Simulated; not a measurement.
System: bcc K. Method: Hartree–Fock (PAW).

Settings: plane-wave cutoff 460 eV, 10×10×10 k mesh, Fermi–Dirac smearing 0.05 eV, scalar-relativistic PAW data made under PBE.

Energies at three volumes about the minimum:

```json
[
 {"V (Å³/atom)": "94.528", "E − E_lowest (meV/atom)": "0.48"},
 {"V (Å³/atom)": "96.951", "E − E_lowest (meV/atom)": "0.00"},
 {"V (Å³/atom)": "99.987", "E − E_lowest (meV/atom)": "0.54"}
]
```

Fit a parabola by hand: where is the minimum, what lattice constant follows, and what is the bulk modulus?

Slopes: (0.00 − 0.48)/(96.951 − 94.528) = -0.198 and (0.54 − 0.00)/(99.987 − 96.951) = 0.178 meV/Å³. Curvature E″ = 2 × (0.178 − (-0.198))/(99.987 − 94.528) = 0.138 meV/Å⁶. From the middle of the first interval, the slope vanishes at V0 = 95.7395 − (-0.198)/0.138 = 97.174 Å³/atom. B = V0 E″ = 97.174 × 0.138 meV/Å³ × 0.1602 GPa per meV/Å³ = 2.15 GPa. With 2 atoms in the cube, a = (2 × 97.174)^(1/3) = 5.792 Å. The full Birch–Murnaghan fit to all volumes gives V0 = 97.119 Å³/atom and B0 = 2.17 GPa.

Measured, for comparison: bulk modulus 3.75 GPa (corrected for temperature and zero-point phonon effects; as tabulated in Levämäki et al. (2014), arXiv:1402.3671); lattice constant a 5.212 Å (low-temperature or extrapolated to 0 K; zero-point anharmonic expansion removed; as tabulated in Csonka et al. (2009), arXiv:0903.4037). Computed (rounded) less measured: bulk modulus -42 %.

Note: the lattice constant is over a tenth larger than the measured one. Hartree–Fock leaves out electron correlation, which helps to bind this metal.
